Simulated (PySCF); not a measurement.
## `CC#N`: ΔSCF against reference XPS values

The experiment to reproduce (core binding energies): C 1s of C2 292.45 eV [1]; C 1s of C2 292.60 eV [2]; C 1s of C1 292.88 eV [2]; C 1s of C1 292.98 eV [1]; N 1s of N3 405.55 eV [5]; N 1s of N3 405.58 eV [2]; N 1s of N3 405.64 eV [6]; N 1s of N3 405.64 eV [1]. Sources and the comparison follow the method.

Species: C2H3N.
SMILES with atom numbers: `[CH3:1][C:2]#[N:3]`

Method used: PySCF, delta-SCF UKS SCAN, pcX-3 on the ionised atom, pcseg-2 elsewhere, spin-free X2C. These are vertical core ionisation energies against the vacuum level, from separate self-consistent calculations with and without the core hole.

```
atom                   environment  level  this calculation (eV)  reference (eV)  difference (eV)  source
  C2                nitrile carbon   C 1s                 292.59          292.45            +0.14     [1]
  C2                nitrile carbon   C 1s                 292.59          292.60            -0.01     [2]
  C2                nitrile carbon   C 1s                 292.59          292.79            -0.20     [3]
  C2                nitrile carbon   C 1s                 292.59          294.08            -1.49     [4]
  C1  sp3 carbon next to a nitrile   C 1s                 292.70          292.77            -0.07     [3]
  C1  sp3 carbon next to a nitrile   C 1s                 292.70          292.88            -0.18     [2]
  C1  sp3 carbon next to a nitrile   C 1s                 292.70          292.98            -0.28     [1]
  C1  sp3 carbon next to a nitrile   C 1s                 292.70          293.87            -1.17     [4]
  N3              nitrile nitrogen   N 1s                 405.27          405.55            -0.28     [5]
  N3              nitrile nitrogen   N 1s                 405.27          405.58            -0.31     [2]
  N3              nitrile nitrogen   N 1s                 405.27          405.64            -0.37     [6]
  N3              nitrile nitrogen   N 1s                 405.27          405.64            -0.37     [1]
  N3              nitrile nitrogen   N 1s                 405.27          405.65            -0.38     [3]
  N3              nitrile nitrogen   N 1s                 405.27          407.28            -2.01     [4]
```

[1] measured, gas; Reference energies for non-relativistic core ionization potentials, arXiv:2604.05920
[2] measured, gas; CORE65 (Golze, Keller, Rinke, J. Phys. Chem. Lett. 2020, 11, 1840), as tabulated in Jana, Herbert, J. Chem. Phys. 2023, 158, 094111, SI
[3] computed, CVS-FCI/ACVTZ, gas; Reference energies for non-relativistic core ionization potentials, arXiv:2604.05920 Note: vertical, non-relativistic; basis ACVTZ (aug-cc-pCVXZ family as the paper defines it).
[4] computed, CVS-FCI/ACVDZ, gas; Reference energies for non-relativistic core ionization potentials, arXiv:2604.05920 Note: vertical, non-relativistic; basis ACVDZ (aug-cc-pCVXZ family as the paper defines it).
[5] measured, gas; Jolly, The use of core electron binding energies as bench marks for the comparison of valence shell ionization potentials, LBL-11396 (1980); values from Bakke, Chen, Jolly 1980
[6] measured, gas; Besley, J. Chem. Theory Comput. 2021, 17, 3644 (DFT calculations of core-electron binding energies at the K-edge of heavier elements)

Question: How well does this level of theory reproduce the measurements here?

Answer: Over the 7 different measured values (3 distinct lines) the mean signed difference is -0.18 eV, the mean unsigned one 0.22 eV and the largest 0.37 eV; the computed references in the table aren't counted. The calculation is vertical and has no vibrational structure, and measured positions depend on the energy calibration.

The 2 C 1s values lie within 0.11 eV of each other; Gaussian lines of 0.5 eV full width would blend them into one maximum.

Geometry: PBE0-D3(BJ)/def2-TZVP; no solvent, vibrations or thermal averaging.

Run time: the PySCF run behind this (6 atoms in its input) took 9.9 s on one thread of AMD EPYC 9R45, with a peak memory of 0.56 GiB. The host was shared with other jobs.
